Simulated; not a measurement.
For chalcopyrite ZnSiP₂, RPBE (plane waves, PAW) gives:

| Item | Value |
|---|---|
| lattice parameter a | 5.468 Å |
| c axis length | 10.613 Å |
| bulk modulus | 78.1 GPa |
| cohesive energy | 3.13 eV/atom |
| band gap | 1.49 eV |

Problem. What does r²SCAN+rVV10 (plane waves, PAW) give for the same quantities?

Solution. 
- lattice constant a: 5.363 Å (drops by 1.9 %)
- lattice parameter c: 10.442 Å (shrinks by 1.6 %)
- bulk modulus: 96.1 GPa (rises by 23 %)
- cohesive energy: 3.79 eV/atom (rises by 0.66 eV/atom)
- band gap: 1.49 eV (stays essentially unchanged)

For comparison: lattice constant a 5.399 Å (measured, 293 K, no zero-point or thermal correction; as tabulated in Martinez et al. (2015), arXiv:1506.05371); lattice parameter c 10.450 Å (measured, 293 K, no zero-point or thermal correction; as tabulated in Martinez et al. (2015), arXiv:1506.05371); band gap 2.1 eV (measured, temperature not stated, no zero-point or thermal correction, single crystal, optical, our sources range from 2.07 to 2.30; as tabulated in Martinez et al. (2015), arXiv:1506.05371).

Changes are worked out from the printed values.

Unless a cell is named, each level is at its own relaxed cell (RPBE 19.83, r²SCAN+rVV10 18.77 Å³/atom).

Density-functional gaps are differences of (generalised) Kohn–Sham levels.

The program's density-functional and Hartree–Fock values are scalar-relativistic unless marked +SOC, with PAW data made under PBE.
